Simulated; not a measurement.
System: CHO, charge 0, doublet. CHO (SMILES [CH]=O, doublet).
B3LYP-D3(BJ)/def2-TZVP minimum from the program:
```xyz
3

C      0.0497     0.5837    -0.0011
O      0.0741    -0.5878    -0.0009
H     -0.8911     1.2003     0.0145
```
Charge 0, spin multiplicity 2.

Total energies in hartree. UHF or UKS for unpaired electrons; spin-orbit terms are left out. Correlated methods leave the cores frozen. No relativity. For partners of very few electrons the exact lower level stands in for a higher one.

```tsv
species	HF/cc-pVTZ	CCSD(T)/cc-pVTZ	HF/cc-pVQZ	CCSD(T)/cc-pVQZ	CCSDT(Q)/cc-pVTZ
1: CHO (SMILES [CH]=O, doublet)	-113.29288	-113.68392	-113.30180	-113.71777	-113.68539
2: C (triplet)	-37.69157	-37.78076	-37.69331	-37.78654	-37.78126
3: O (triplet)	-74.81176	-74.97396	-74.81729	-74.99357	-74.97430
4: H (doublet)	-0.49981	-0.49981	-0.49995	-0.49995	-0.49981
```

Q: Work out the enthalpy of formation at 298 K (by atomisation, with harmonic B3LYP-D3(BJ) thermal terms and the atoms' measured values of the G2/97 table; no spin-orbit terms) in kJ/mol: take Hartree-Fock from cc-pVQZ, extrapolate the CCSD(T) correlation energy as X^-3 (X = 3, 4), and add CCSDT(Q) - CCSD(T) in cc-pVTZ. The further terms named in the bracket sum to +0.46025 hartree. 1 hartree = 2625.5 kJ/mol.

A: 
Species 1: correlation (64·(-0.41597) - 27·(-0.39104))/37 = -0.43416; step -0.00147; E1 = -113.30180 + (-0.43416) + (-0.00147) = -113.73743
Species 2: correlation (64·(-0.09323) - 27·(-0.08919))/37 = -0.09618; step -0.00050; E2 = -37.69331 + (-0.09618) + (-0.00050) = -37.78999
Species 3: correlation (64·(-0.17628) - 27·(-0.16220))/37 = -0.18655; step -0.00034; E3 = -74.81729 + (-0.18655) + (-0.00034) = -75.00418
Species 4: correlation (64·(0.00000) - 27·(0.00000))/37 = 0.00000; step +0.00000; E4 = -0.49995 + (0.00000) + (+0.00000) = -0.49995
+1·E1 -1·E2 -1·E3 -1·E4 +0.46025 = 0.01694 hartree = 44.5 kJ/mol. Measured: 10.0 kcal/mol, 41.8 kJ/mol (G2/97 table in ASE (Curtiss et al.)); atomic spin-orbit terms, which the calculations lack, would raise the computed values. The composite differs from it by +2.6 kJ/mol; core, relativistic and spin-orbit terms are not in it.
